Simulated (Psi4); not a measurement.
# NO (nitric oxide): UTPSS/def2-TZVPPD

Aim: the energy change on altering one bond length of NO (nitric oxide) at UTPSS/def2-TZVPPD, from 2 runs. 

The calculation is run with Psi4 1.11.

4 further runs of the same task are left out: 4 that didn't finish.

**The experiment to reproduce.**

From NIST CCCBDB, for the gas: dipole moment 0.15 D.

How close the calculation comes is told below.

## 1. The molecule

The species is NO (2 atoms), meant as a doublet with charge 0. As SMILES, `[N]=O`. Geometry: relaxed at PBE0-D4/def2-TZVP.

Bond lengths: N1–O2 1.140 Å.

## 2. Energy and forces at UTPSS/def2-TZVPPD

job.dat reads:

```
memory 2200 mb

molecule mol {
  0 2
  N     -0.483620     0.177030    -0.243990
  O      0.483620    -0.177030     0.243990
  symmetry c1
}

set globals {
  basis                def2-TZVPPD
  reference            uks
  puream               true
  e_convergence        1e-09
  d_convergence        1e-08
  scf_type             pk
  dft_radial_points    99
  dft_spherical_points 590
  maxiter              100
}

energy_value, wavefunction = gradient("tpss", return_wfn=True)
oeprop(wavefunction, "MULLIKEN_CHARGES", "QUADRUPOLE", "DIPOLE")
print_variables()
```

Launch:

```sh
$ psi4 -i job.dat -o job.out -n 1
```

job.out:

```text
[...]
  Running in c1 symmetry.
[...]
  Nuclear repulsion =   26.000310596404550
[...]
  Multiplicity = 2
[...]
  Nalpha       = 8
  Nbeta        = 7
[...]
    Number of basis functions: 77
[...]
   @UKS iter   1:  -129.92274309663745   -2.60502e-01   4.45621e-03 ADIIS/DIIS
[...]
   @UKS iter  11:  -129.96684580603525   -3.66640e-12   1.69261e-09 DIIS
[...]
   @S^2 Observed:                7.528935989E-01
[...]
  @UKS Final Energy:  -129.96684580603525
   => Energetics <=
    Nuclear Repulsion Energy =             26.0003105964045496
    One-Electron Energy =                -228.4448968245723677
    Two-Electron Energy =                  87.8808557662757153
    DFT Exchange-Correlation Energy =     -15.4031153441431528
    Empirical Dispersion Energy =           0.0000000000000000
    VV10 Nonlocal Energy =                  0.0000000000000000
    Total Energy =                       -129.9668458060352521
[...]
  -Total Gradient:
     Atom            X                  Y                   Z
    ------   -----------------  -----------------  -----------------
       1        0.000000000008     0.000000000011     0.035115098998
       2       -0.000000000008    -0.000000000011    -0.035117272175
[...]
 Multipole Moments:
 ------------------------------------------------------------------------------------
     Multipole            Electronic (a.u.)      Nuclear  (a.u.)        Total (a.u.)
 ------------------------------------------------------------------------------------
 L = 1.  Multiply by 2.5417464519 to convert [e a0] to [Debye]
 Dipole X            :          0.0000000            0.0000000            0.0000000
 Dipole Y            :          0.0000000            0.0000000            0.0000000
 Dipole Z            :          0.0784214            0.0043215            0.0827430
 Magnitude           :                                                    0.0827430
 L = 2.  Multiply by 1.3450342976 to convert [e a0^2] to [Debye ang]
 Quadrupole XX       :         -7.6972247            0.0000000           -7.6972247
 Quadrupole XY       :          0.4092490            0.0000000            0.4092490
[...]
  Mulliken Charges: (a.u.)
   Center  Symbol    Alpha    Beta     Spin     Total
       1     N     3.78975  3.08976  0.69999  0.12049
       2     O     4.21025  3.91024  0.30001 -0.12049
   Total alpha =  8.00000, Total beta =  7.00000, Total charge = -0.00000
  Variable Map:
  ----------------------------------------------------------------------------
  "CURRENT ENERGY"              =>    -129.966845806035
  "CURRENT REFERENCE ENERGY"    =>    -129.966845806035
  "DD SOLVATION ENERGY"         =>       0.000000000000
  "DFT FUNCTIONAL TOTAL ENERGY" =>    -129.966845806035
[...]
```

Wall time 39 s (1 thread of Intel Xeon at 2.50GHz (Skylake/Cascade Lake), shared host); peak memory 0.88 GiB.

## 3. The distorted shape: a single-point energy at UTPSS/def2-TZVPPD

job.dat reads:

```
memory 2.2 GB

molecule geom {
  0 2
  N
  O 1 2.0516
  symmetry c1
}

set globals {
  basis                def2-TZVPPD
  reference            uks
  puream               true
  e_convergence        1e-09
  d_convergence        1e-08
  scf_type             pk
  dft_radial_points    99
  dft_spherical_points 590
  maxiter              100
}

e_tot, wfn = energy("tpss", return_wfn=True)
oeprop(wfn, "LOWDIN_CHARGES", "QUADRUPOLE", "MAYER_INDICES")
print_variables()
```

Launch:

```sh
$ psi4 -n 1 job.dat job.out
```

job.out:

```text
[...]
  Running in c1 symmetry.
[...]
  Nuclear repulsion =   14.444298984948333
[...]
  Multiplicity = 2
[...]
  Nalpha       = 8
  Nbeta        = 7
[...]
    Number of basis functions: 77
[...]
   @UKS iter   1:  -129.15744683484698   -2.26049e-01   1.37908e-02 ADIIS/DIIS
[...]
   @UKS iter  19:  -129.74896807089110   -9.97602e-12   9.85644e-09 DIIS
[...]
   @S^2 Observed:                2.111943690E+00
[...]
    Orbital Energies [Eh]
    ---------------------
    Alpha Occupied:
       1A    -18.971719     2A    -14.276124     3A     -0.830008
       4A     -0.760516     5A     -0.353455     6A     -0.345691
       7A     -0.344109     8A     -0.274197
    Alpha Virtual:
       9A     -0.208147    10A     -0.183141    11A      0.036260
      12A      0.079930    13A      0.080612    14A      0.086495
      15A      0.128549    16A      0.261403    17A      0.261731
      18A      0.272810    19A      0.273422    20A      0.309389
      21A      0.343146    22A      0.343782    23A      0.407946
      24A      0.410249    25A      0.450754    26A      0.484394
[...]
  @UKS Final Energy:  -129.74896807089110
   => Energetics <=
    Nuclear Repulsion Energy =             14.4442989849483325
    One-Electron Energy =                -205.9577497094772980
    Two-Electron Energy =                  76.9931374040538401
    DFT Exchange-Correlation Energy =     -15.2286547504159557
    Empirical Dispersion Energy =           0.0000000000000000
    VV10 Nonlocal Energy =                  0.0000000000000000
    Total Energy =                       -129.7489680708910953
[...]
 Multipole Moments:
 ------------------------------------------------------------------------------------
     Multipole            Electronic (a.u.)      Nuclear  (a.u.)        Total (a.u.)
 ------------------------------------------------------------------------------------
 L = 1.  Multiply by 2.5417464519 to convert [e a0] to [Debye]
 Dipole X            :          0.0000000            0.0000000            0.0000000
 Dipole Y            :          0.0000000            0.0000000            0.0000000
 Dipole Z            :         -0.3584708            0.0077790           -0.3506918
 Magnitude           :                                                    0.3506918
 L = 2.  Multiply by 1.3450342976 to convert [e a0^2] to [Debye ang]
 Quadrupole XX       :         -8.1323050            0.0000000           -8.1323050
 Quadrupole XY       :         -0.4790250            0.0000000           -0.4790250
[...]
```

It took 44 s on 1 thread of Intel Xeon at 2.50GHz (Skylake/Cascade Lake), shared host; peak memory 0.85 GiB.

## 4. What came out

Level: UTPSS/def2-TZVPPD.

| quantity | value |
| --- | --- |
| first shape: total energy | -129.96685 Eh |
| first shape: dipole moment | 0.21 D |
| first shape: HOMO energy (highest over α and β) | -4.58 eV |
| first shape: LUMO energy (lowest over α and β) | -3.88 eV |
| first shape: ⟨S²⟩ | 0.753 |
| first shape: largest force on an atom | 1.806 eV/Å |
| distorted shape: total energy | -129.74897 Eh |
| distorted shape: dipole moment | 0.89 D |
| distorted shape: HOMO energy (highest over α and β) | -7.46 eV |
| distorted shape: LUMO energy (lowest over α and β) | -5.66 eV |
| distorted shape: ⟨S²⟩ | 2.112 |
| energy change with the N1–O2 bond stretched from 1.140 to 2.052 Å | 5.929 eV |

What this shows: With the N1–O2 bond stretched from 1.140 to 2.052 Å the energy rises by 5.93 eV (572 kJ/mol). The first shape isn't relaxed at this level, so the change isn't measured from a minimum. The largest force (first shape) is 1.81 eV/Å: the shape isn't a stationary point for this species at this level. Experiment gives 0.15 D for the dipole moment (NIST CCCBDB), so the computed value is 0.06 D (40 %) too high. ⟨S²⟩ (distorted shape) is 2.11 where a pure doublet has 0.75: the reference is spin-contaminated.
